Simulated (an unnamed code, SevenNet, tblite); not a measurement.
Ladder of methods for the bulk modulus B0 of rock-salt AgBr

Reference value: 43.8 GPa (measured, 195 K, no zero-point or thermal correction; as tabulated in Jochym and Parlinski (2001), arXiv:1301.6254).

| level (code) | value (GPa) | cell (Å³/atom) | difference (%) |
|---|---|---|---|
| IPEA1-xTB (tblite) | 80.9 | 24.74 | +85 |
| SevenNet-l3i5 (SevenNet) | 41.1 | 25.06 | -6.2 |
| LDA (unnamed code) | 63.3 | 21.76 | +45 |
| PBE (unnamed code) | 38.7 | 24.91 | -11.6 |
| PBE-D4 (unnamed code) | 47.1 | 23.58 | +7.5 |

Leaving aside IPEA1-xTB, whose parameters were refitted to ionisation energies: The reference is not for a static lattice or low temperature, so close values are not ranked against it. Off by more than 20 % (a bound picked here): LDA (+45 %). LDA overbinds: its cell is the smallest in the table, and a tighter lattice is stiffer.

The measured value isn't corrected to a static lattice, so vibrations enter the comparison. A static lattice is as a rule stiffer than a warm one, by over a tenth in soft solids.  IPEA1-xTB: this parameter set was refitted to ionisation energies, not structures. IPEA1-xTB: the run uses a supercell at the zone centre in place of a k mesh. Each level is taken at its own relaxed cell. The unnamed code's density-functional and Hartree–Fock values are scalar-relativistic unless marked +SOC, with PAW data made under PBE.

Machine-learned potentials (SevenNet-l3i5) are trained on DFT data, which may include these solids.

Differences are worked out from the printed values.

The unnamed code is a first-principles code.
